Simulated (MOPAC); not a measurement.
Job for MOPAC: PM7 on CH, 2S+1 = 2, a point of a bond scan (R = 1.517 Å).

```
PM7 1SCF PRECISE CHARGE=0 UHF MS=0.5 THREADS=1
CH

C     -0.00000000 1    -0.00000000 1    -0.16050996 1
H      0.00000000 1     0.00000000 1     1.35630916 1
```

The log:

```
*******************************************************************************
 **                                                                           **
 **                              MOPAC v23.2.5                                **
 **                                                                           **
 *******************************************************************************
 ** MOPAC's Digital Object Identifier: https://doi.org/10.5281/zenodo.6511958 **
 **                                                                           **
 ** Please cite the open-source release paper for use of this MOPAC version:  **
 ** J. E. Moussa and J. J. P. Stewart (2026)                                  **
 ** MOPAC: An open-source semiempirical molecular orbital program             **
 ** J. Open Source Softw., 11(119), 8025, https://doi.org/10.21105/joss.08025 **
 *******************************************************************************

                              PM7 CALCULATION RESULTS

 *******************************************************************************
 *  PM7        - The PM7 Hamiltonian to be used
 *  UHF        - UNRESTRICTED HARTREE-FOCK CALCULATION
 *
 *
 *
 *                 CHARGE ON SYSTEM = 0
 *
 *
 *
 *  MS=        - IN MECI, MAGNETIC COMPONENT OF SPIN =  0.5
 *  PRECISE    - TIGHTER CRITERIA TO BE USED
 *  1SCF       - DO 1 SCF AND THEN STOP
 *  THREADS=1  - MULTI-THREADING NOT USED
 *  T=         - A TIME OF 172800.0 SECONDS REQUESTED
 *  DUMP=N     - RESTART FILE WRITTEN EVERY 7200.0 SECONDS REQUESTED
 *******************************************************************************
PM7 1SCF PRECISE CHARGE=0 UHF MS=0.5 THREADS=1
 CH

   ATOM   CHEMICAL          X               Y               Z
  NUMBER   SYMBOL      (ANGSTROMS)     (ANGSTROMS)     (ANGSTROMS)

     1       C         -0.00000000  *  -0.00000000  *  -0.16050996  *
     2       H          0.00000000  *   0.00000000  *   1.35630916  *



          CARTESIAN COORDINATES

    NO.       ATOM           X           Y           Z

     1         C         -0.0000     -0.0000     -0.1605
     2         H          0.0000      0.0000      1.3563

 General Reference for PM7:
 "Optimization of Parameters for Semiempirical Methods VI: More Modifications to the
 NDDO Approximations and Re-optimization of Parameters", J. J. P. Stewart, J. Mol. Mod., 1:32, 19 (2013)
 https://link.springer.com/article/10.1007/s00894-012-1667-x

           Empirical Formula: C H  =     2 atoms



      MOLECULAR POINT GROUP   :   C*v


          UHF CALCULATION, NO. OF ALPHA ELECTRONS =    3
                           NO. OF BETA  ELECTRONS =    2

 -------------------------------------------------------------------------------
 PM7 1SCF PRECISE CHARGE=0 UHF MS=0.5 THREADS=1
 CH



     1SCF WAS SPECIFIED, SO BFGS WAS NOT USED
     SCF FIELD WAS ACHIEVED


                              PM7 CALCULATION
                                                       MOPAC v23.2.5 Linux




          FINAL HEAT OF FORMATION =        174.37985 KCAL/MOL =     729.60529 KJ/MOL


          COSMO AREA              =         54.16 SQUARE ANGSTROMS
          COSMO VOLUME            =         36.57 CUBIC ANGSTROMS

          IONIZATION POTENTIAL    =          8.373020 EV
          ALPHA SOMO LUMO (EV)    =         -8.373  0.479
          BETA  SOMO LUMO (EV)    =         -9.707  1.085
          NO. OF ALPHA ELECTRONS  =          3
          NO. OF BETA  ELECTRONS  =          2
          MOLECULAR WEIGHT        =         13.0189         POINT GROUP:  C*v

          MOLECULAR DIMENSIONS (Angstroms)

            Atom       Atom       Distance
            H     2    C     1     1.51682
            H     2    C     1     0.00000
            C     1    H     2     0.00000


          SCF CALCULATIONS        =          1





   ATOM   CHEMICAL          X               Y               Z
  NUMBER   SYMBOL      (ANGSTROMS)     (ANGSTROMS)     (ANGSTROMS)

     1       C         -0.00000000  *  -0.00000000  *  -0.16050996  *
     2       H          0.00000000  *   0.00000000  *   1.35630916  *

                             CARTESIAN COORDINATES

   1    C       -0.000000000    -0.000000000    -0.160509960
   2    H        0.000000000     0.000000000     1.356309160


           Empirical Formula: C H  =     2 atoms



      MOLECULAR POINT GROUP   :   C*v


          ALPHA EIGENVALUES
 -17.80973  -9.84817  -8.37302   0.47911   3.60032


           BETA EIGENVALUES
 -17.11314  -9.70681   1.08479   2.15151   3.69591


              NET ATOMIC CHARGES AND DIPOLE CONTRIBUTIONS

  ATOM NO.   TYPE          CHARGE      No. of ELECS.   s-Pop       p-Pop
    1          C           0.104918        3.8951     1.91656     1.97852
    2          H          -0.104918        1.1049     1.10492
 DIPOLE           X         Y         Z       TOTAL
 POINT-CHG.     0.000     0.000    -0.764     0.764
 HYBRID        -0.000     0.000     1.157     1.157
 SUM           -0.000     0.000     0.393     0.393


          ATOMIC ORBITAL ELECTRON POPULATIONS

     Atom    s        px        py        pz
    1  C   1.91656   1.00000   0.00000   0.97852
    2  H   1.10492


                    (SZ)    =    0.500000
                    (S**2)  =    0.770157


          ATOMIC ORBITAL SPIN POPULATIONS

    Atom   Total    s     px     py     pz
         Atomic
    1  C  1.1371 -0.003  1.000  0.000  0.140
    2  H -0.1371 -0.137

 **********************
 *                    *
 * JOB ENDED NORMALLY *
 *                    *
 **********************




 == MOPAC DONE ==
```

The run finished.

Cost: roughly 0.03 core-seconds.
